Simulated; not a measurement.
**PH2+ (singlet): one geometry, many settings at distance P1–H3 = 1.929 Å**

Aim: run PH2+ (singlet) at one geometry under a spread of methods and options, and see what each costs and gives.

The runs use an electronic-structure code, Gaussian basis; the settings change from run to run.

9 further runs of the same task are left out: 9 that didn't finish. Runs told in other sessions of the task aren't counted.

## (1) The system

The geometry derives from a PBE0/def2-TZVP stationary point (not a proven minimum). One bond is set to the value named and the two fragments are kept rigid.

3 atoms, charge 1, spin multiplicity 1.

Atoms are counted from 1 here; the program's logs count them from 0.

Bond lengths: P1–H2 1.429 Å.

## (2) CISDTQ/STO-3G

The input, in.yaml:

```yaml
crystal:
  periodic: [false, false, false]
  atoms:
    - {symbol: P, position_ang: [0.000000, -0.071461, -0.010958]}
    - {symbol: H, position_ang: [0.000000, 0.923934, -1.036514]}
    - {symbol: H, position_ang: [0.000000, 1.272039, 1.373256]}
basis:
  gaussian: {orbitals: STO-3G}
total_charge: 1
correlation: {active_space: {ras: {orbitals: [8, 0, 3], electrons: 16, max_holes: 4, max_particles: 4}, fixed_orbitals: true}}
```

Launch:

```bash
$ dft run in.yaml --threads 1 --pin off --events-out ev --progress --plain --max-ram 2393MiB
```

The log of the run:

```text
Functional definition: HF
  name "HF"
  cite "Fock, Z. Phys. 61, 126 (1930) doi:10.1007/BF01340294"
  parent pbe
  exchange = exact_x
  correlation = 0
116 factors; integrals over basis functions are off by at most 1.6e-5 eV
mean field evaluation 1: about -9188.8773 eV, gradient 5.2e0 eV
mean field evaluation 2: about -9188.8775 eV, gradient 5.1e0 eV
mean field evaluation 4: about -9189.0461 eV, gradient 2.9e-1 eV
mean field evaluation 8: about -9189.0468 eV, gradient 2.2e-6 eV
mean field -9189.04681570 eV, -337.6912419172 hartree, gradient 6.1e-6 eV, S^2 0.000000; 0 other end points of the search recorded, 0 dependent functions left out
reference -9189.04681570 eV, -337.6912419172 hartree; 8, 8 occupied and 3, 3 virtual orbitals, 116 factors
state -9191.44109481 eV, -337.7792300519 hartree
Total energy: -9191.44109481 eV, -337.7792300519 hartree
```

Wall time 0.24 s (1 thread of Arm Neoverse V2, shared host).

From the report: 7,267 determinants.

## (3) BCCD(T) on UHF/def2-mTZVP

The input, in.yaml:

```yaml
crystal:
  periodic: [false, false, false]
  atoms:
    - {symbol: P, position_ang: [0.000000, -0.071461, -0.010958]}
    - {symbol: H, position_ang: [0.000000, 0.923934, -1.036514]}
    - {symbol: H, position_ang: [0.000000, 1.272039, 1.373256]}
basis:
  gaussian: {orbitals: def2-mTZVP, point_charges: [{charge: -1.00, position_ang: [2.558, -0.473, 0.529]}]}
total_charge: 1
magnetization: {spin_polarized: true, initial_magnetization: 0}
correlation: {method: bccd_t, electrons: valence, diis_vectors: 1}
```

Same command.

The log of the run, cut to the lines that bear on the results:

```text
Functional definition: HF
  name "HF"
  cite "Fock, Z. Phys. 61, 126 (1930) doi:10.1007/BF01340294"
  parent pbe
[...]
247 factors; integrals over basis functions are off by at most 7.5e-4 eV
[...]
mean field -9297.72320351 eV, -341.6850255058 hartree, gradient 3.4e-6 eV, S^2 0.282720; 8 other end points of the search recorded, 0 dependent functions left out
determinant -9297.72320351 eV, -341.6850255058 hartree, with singles and doubles -9301.01904763 eV, -341.8061455434 hartree
determinant -9296.53184370 eV, -341.6412438404 hartree, with singles and doubles -9299.02806075 eV, -341.7329781248 hartree
5 core orbitals not correlated: weight in the atoms' cores, before any rotation towards them, 1.000 or more for the frozen orbitals, at most 0.000 for the correlated occupied ones
reference -9297.72320351 eV, -341.6850255058 hartree; 3, 3 occupied and 20, 20 virtual orbitals, 247 factors
second order -2.18538204 eV of doubles, -0.00000000 eV of singles
cycle   1  -3.35669848 eV  change   -1.3e-1 eV  update   3.5e-2
[...]
cycle  35  -3.32741162 eV  change   -3.2e-6 eV  update   6.5e-6
perturbative correction -0.09289194 eV, -0.0034137157 hartree
Total energy: -9301.14350706 eV, -341.8107193430 hartree
```

Run time: 0.6 s. Hardware: 1 thread of Arm Neoverse V2, shared host.

From the report: ⟨S²⟩ of the determinant 0.283 (pure singlet: 0.00); correlation -3.4203 eV; largest double amplitude 0.17.

## (4) NEVPT4(SD)(2,2)/6-31G*

The input, in.yaml:

```yaml
crystal:
  periodic: [false, false, false]
  atoms:
    - {symbol: P, position_ang: [0.000000, -0.071461, -0.010958]}
    - {symbol: H, position_ang: [0.000000, 0.923934, -1.036514]}
    - {symbol: H, position_ang: [0.000000, 1.272039, 1.373256]}
basis:
  gaussian: {orbitals: "6-31G*", fitting: {mean_field: def2-universal-jkfit}}
total_charge: 1
hamiltonian: {pseudopotentials: {relativity: scalar}}
correlation: {method: fic_nevpt4_sd, electrons: valence, active_space: {window: {electrons: 2, orbitals: 2}}}
```

Launched as before.

The log of the run, cut to the lines that bear on the results:

```text
Functional definition: HF
  name "HF"
  cite "Fock, Z. Phys. 61, 126 (1930) doi:10.1007/BF01340294"
  parent pbe
[...]
164 factors; integrals over basis functions are off by at most 1.5e-1 eV
[...]
mean field -9311.11129335 eV, -342.1770287326 hartree, gradient 7.6e-7 eV, S^2 0.000000; 0 other end points of the search recorded, 0 dependent functions left out; unrestricted orbitals would lower it
reference -9311.11129335 eV, -342.1770287326 hartree; 8, 8 occupied and 15, 15 virtual orbitals, 164 factors
state -9312.00563334 eV, -342.2098951211 hartree
state -9312.00563334 eV, -342.2098951211 hartree; corrected -9314.47566308 eV, -342.3006670399 hartree
state -9311.66911221 eV, -342.1975281978 hartree
state -9311.66911221 eV, -342.1975281978 hartree; corrected -9314.35626933 eV, -342.2962794006 hartree
state -9312.00563334 eV, -342.2098951211 hartree; corrected -9314.47566308 eV, -342.3006670399 hartree
Total energy: -9314.47566308 eV, -342.3006670399 hartree
Relativity: scalar
```

Run time: 0.33 s. Hardware: 1 thread of Arm Neoverse V2, shared host.

From the report: 4 determinants; active occupations 1.90, 0.10.

## (5) CASSCF(2,9)/cc-pVDZ

The input, in.yaml:

```yaml
crystal:
  periodic: [false, false, false]
  atoms:
    - {symbol: P, position_ang: [0.000000, -0.071461, -0.010958]}
    - {symbol: H, position_ang: [0.000000, 0.923934, -1.036514]}
    - {symbol: H, position_ang: [0.000000, 1.272039, 1.373256]}
basis:
  gaussian: {orbitals: cc-pVDZ}
total_charge: 1
hamiltonian: {pseudopotentials: {relativity: none}}
correlation: {active_space: {window: {electrons: 2, orbitals: 9}}}
accuracy: high
```

The command is unchanged.

The log of the run:

```text
Functional definition: HF
  name "HF"
  cite "Fock, Z. Phys. 61, 126 (1930) doi:10.1007/BF01340294"
  parent pbe
  exchange = exact_x
  correlation = 0
543 factors; integrals over basis functions are off by at most 3.4e-9 eV
mean field evaluation 1: about -9291.7690 eV, gradient 6.1e0 eV
mean field evaluation 2: about -9291.7688 eV, gradient 6.1e0 eV
mean field evaluation 4: about -9291.9645 eV, gradient 2.7e-1 eV
mean field evaluation 8: about -9291.9649 eV, gradient 1.9e-3 eV
mean field -9291.96493985 eV, -341.4734132193 hartree, gradient 1.6e-8 eV, S^2 0.000000; 0 other end points of the search recorded, 0 dependent functions left out
reference -9291.96493985 eV, -341.4734132193 hartree; 8, 8 occupied and 20, 20 virtual orbitals, 543 factors
state -9293.00480904 eV, -341.5116277073 hartree
Total energy: -9293.00480904 eV, -341.5116277073 hartree
```

It took 2.4 s on 1 thread of Arm Neoverse V2, shared host.

From the report: 81 determinants; active occupations 1.91, 0.08, 0.00, 0.00, 0.00, 0.00, 0.00, 0.00, 0.00.

## (6) CCSDT(Q) on UHF/cc-pVDZ

in.yaml: that of step 5 with these lines changed.

```diff
@@ -9,4 +9,5 @@
 total_charge: 1
-hamiltonian: {pseudopotentials: {relativity: none}}
-correlation: {active_space: {window: {electrons: 2, orbitals: 9}}}
-accuracy: high
+magnetization: {spin_polarized: true, initial_magnetization: 0}
+correlation: {method: ccsdt_q, electrons: outside_noble_gas}
+scf: {lower_state_search: off}
+output: {forces: true}
```

Same command.

The log of the run, cut to the lines that bear on the results:

```text
Functional definition: HF
  name "HF"
  cite "Fock, Z. Phys. 61, 126 (1930) doi:10.1007/BF01340294"
  parent pbe
[...]
502 factors; integrals over basis functions are off by at most 1.6e-7 eV
[...]
mean field -9292.06565296 eV, -341.4771143579 hartree, gradient 3.9e-6 eV, S^2 0.418069; 2 other end points of the search recorded, 0 dependent functions left out
5 core orbitals not correlated: weight in the atoms' cores, before any rotation towards them, 1.000 or more for the frozen orbitals, at most 0.000 for the correlated occupied ones
reference -9292.06565296 eV, -341.4771143579 hartree; 3, 3 occupied and 20, 20 virtual orbitals, 502 factors
second order -2.51648957 eV of doubles, -0.00000000 eV of singles
cycle   1  -3.06214875 eV  change   -5.5e-1 eV  update   7.7e-2
[...]
cycle  27  -3.72926577 eV  change   -6.6e-8 eV  update   7.7e-8
perturbative correction -0.00511526 eV, -0.0001879824 hartree
[...]
Total energy: -9295.80003399 eV, -341.6143503294 hartree
Atom 0 at     0.000000    -0.071461    -0.010958 Å, force     0.000000     2.060379     2.492032 eV/Å
Atom 1 at     0.000000     0.923934    -1.036514 Å, force    -0.000000     0.188081    -0.122974 eV/Å
Atom 2 at     0.000000     1.272039     1.373256 Å, force     0.000000    -2.248460    -2.369059 eV/Å
Dipole moment:     0.000028     0.199403     0.004382 e Å
Checks for a lower state left out: starts, cluster_reference, orbital_swaps, neighbouring_geometries, increment
```

Wall time 11 s (1 thread of Arm Neoverse V2, shared host).

From the report: ⟨S²⟩ of the determinant 0.418 (pure singlet: 0.00); correlation -3.7344 eV; T1 0.128; largest double amplitude 0.19.

## (7) The runs in one table

Where basis and cores are those of an earlier FCI/cc-pVDZ run (-9295.8017 eV), and the records show the same count of frozen orbitals and kind of state, the miss against it is given; a blank cell means that this couldn't be shown.

```csv
level,correlated,functions,energy (eV),from FCI (meV),time
CISDTQ/STO-3G,all,11,-9191.4411,,0.24 s
BCCD(T) on UHF/def2-mTZVP (beside a point charge),valence,28,-9301.1435,,0.6 s
"NEVPT4(SD)(2,2)/6-31G* (relativity set)",valence,23,-9314.4757,,0.33 s
"CASSCF(2,9)/cc-pVDZ",,28,-9293.0048,,2.4 s
CCSDT(Q) on UHF/cc-pVDZ,outside noble gas,28,-9295.8000,1.6,11 s
```

## (8) Results

```
quantity                          value
    runs                              5
quickest          CISDTQ/STO-3G, 0.24 s
 slowest  CCSDT(Q) on UHF/cc-pVDZ, 11 s
```

**Reading.** Total energies in different bases, with other cores or another treatment of relativity can't be set against each other. CCSDT(Q) on UHF/cc-pVDZ took 44 times as long as CISDTQ/STO-3G; the jobs differ in more than the method.
